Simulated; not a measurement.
In LDA (plane waves, PAW), BaS in the rock salt structure (Fm-3m) relaxes to a = 6.272 Å. Ba has 6 nearest neighbours from 3.14 Å (octahedral); S has 6 nearest neighbours from 3.14 Å (octahedral). Against the elements it lies at -2.19 eV/atom, with no fitted shifts.

It is gapped at this level: 1.91 eV (indirect). The valence maximum lies at Γ and the conduction minimum at X (3 equivalent valleys). Electrons at the band edge weigh 0.31, 0.31, 1.3 mₑ (principal values).

An equation-of-state fit gives a bulk modulus of 50.8 GPa. The relaxed-ion elastic constants in GPa are C11 = 116, C12 = 18.3, C44 = 18.3. The elastic constants imply a Debye temperature near 259 K. Perturbation theory gives ε∞ = 5.13. Letting the ions move raises it to ε0 = 14.4. Born charges are Ba +2.63, S -2.63 e. The phonon dispersion is stable (no imaginary branch). Without the LO–TO term the highest mode at Γ lies at 151 cm⁻¹.

Measured, for comparison: gap (eV) 3.88 [optical gap; below room temperature; 113 K; as given in M J Lucero, T M Henderson, G E Scuseria, Journal of Physics Condensed Matter (2012), arXiv:1111.4515] against 1.91 (no spin–orbit coupling); a (Å) 6.389 [room temperature; as given in M J Lucero, T M Henderson, G E Scuseria, Journal of Physics Condensed Matter (2012), arXiv:1111.4515] against 6.272; ω_TO (cm⁻¹) 150 [temperature not stated; as given in S. C. Rakesh Roshan, N. Yedukondalu, Rajmohan Muthaiah et al., ACS Applied Energy Materials (2021), arXiv:2110.13857] against 151. The calculation is for a static lattice.

The LDA relaxation kept the symmetry of its start. The references are the lowest solids computed at this level, not always the standard phases. Scalar-relativistic: spin–orbit coupling is off unless named, which matters more the heavier the elements.

Potentials: the later of the program's two PAW sets.
